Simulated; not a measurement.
We consider chalcopyrite AgInS2, described by PBEsol (PAW).

Settings: plane-wave cutoff 520 eV, 8×8×8 k mesh, Fermi–Dirac smearing 0.01 eV, no spin polarisation, scalar-relativistic PAW data made under PBE.

Cell (relaxed at this level):

```xyz
8
Lattice="-2.9009 2.9009 5.6692 2.9009 -2.9009 5.6692 2.9009 2.9009 -5.6692" Properties=species:S:1:pos:R:3 pbc="T T T"
In     2.9009     0.0000     2.8346
In     0.0000     0.0000     5.6692
Ag     0.0000     0.0000     0.0000
Ag     0.0000     2.9009     2.8346
S      1.4504     1.4251     4.2519
S      4.3260     1.4504     1.4173
S      1.4504     1.4757    -1.4173
S     -1.4251     1.4504     7.0866
```

Problem. What does this level give for the band gap?

Solution. 
band gap: 0.26 eV

Measured, for comparison: band gap 1.87 eV (temperature not stated, not corrected to a static lattice, direct or pseudo-direct at Γ; as tabulated in Ghosh et al. (2024), arXiv:2401.16805).

Spin–orbit coupling is not included.

The computed numbers hold no vibrational or temperature effects.
